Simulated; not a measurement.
Here is the system:

RbMnF3:
```cif
data_F6Mn2Rb2
_chemical_formula_sum 'Rb2 Mn2 F6'
_space_group_name_H-M_alt 'P 1'
_space_group_IT_number 1
_cell_length_a 5.97508
_cell_length_b 5.97508
_cell_length_c 5.97508
_cell_angle_alpha 60.000
_cell_angle_beta 60.000
_cell_angle_gamma 60.000
loop_
_space_group_symop_operation_xyz
  'x, y, z'
loop_
_atom_site_label
_atom_site_type_symbol
_atom_site_fract_x
_atom_site_fract_y
_atom_site_fract_z
_atom_site_occupancy
Rb1 Rb 0.75000 0.75000 0.75000 1
Mn1 Mn 0.00000 0.00000 0.00000 1
F1 F 0.25000 0.75000 0.25000 1
F2 F 0.25000 0.75000 0.75000 1
F3 F 0.25000 0.25000 0.75000 1
Rb2 Rb 0.25000 0.25000 0.25000 1
Mn2 Mn 0.50000 0.50000 0.50000 1
F4 F 0.75000 0.25000 0.75000 1
F5 F 0.75000 0.25000 0.25000 1
F6 F 0.75000 0.75000 0.25000 1
```
The run is spin-polarised; directions of the spins, atom by atom: 0 ↑ 0 0 0 0 ↓ 0 0 0.

This is the r²SCAN-relaxed structure.

**Question.** All from r²SCAN in a plane-wave PAW code, unless another level is named. Give the band gap.

**Answer.** 3.72 eV (indirect).

**Question.** Give the smallest direct gap on the standard path.

**Answer.** 3.83 eV.

**Question.** Predict the conduction-band minimum.

**Answer.** at Γ.

Space group Pm-3m (cubic perovskite). A phase with this formula and space group has been measured at room temperature (as given in R. M. Dubrovin, A. C. Garcia-Castro, N. V. Siverin et al., Physical review. B. (2021), arXiv:2110.13026). The r²SCAN relaxation kept the symmetry of its start, as lowered by the spin order; its stability against distortions is not shown here. Spin order of the final state: antiferromagnetic, chosen from 4 collinear starts compared on coarse meshes (ties went to the first, and starts can fall back to one state), not a proven ground state. Other orbital occupations within this spin state were not tried. No Hubbard U is applied. Point labels and valley counts follow the cell and symmetry of the run, lower than the named group. Scalar-relativistic: spin–orbit coupling is off unless named, which matters more the heavier the elements.

Potentials: the later of the program's two PAW sets.
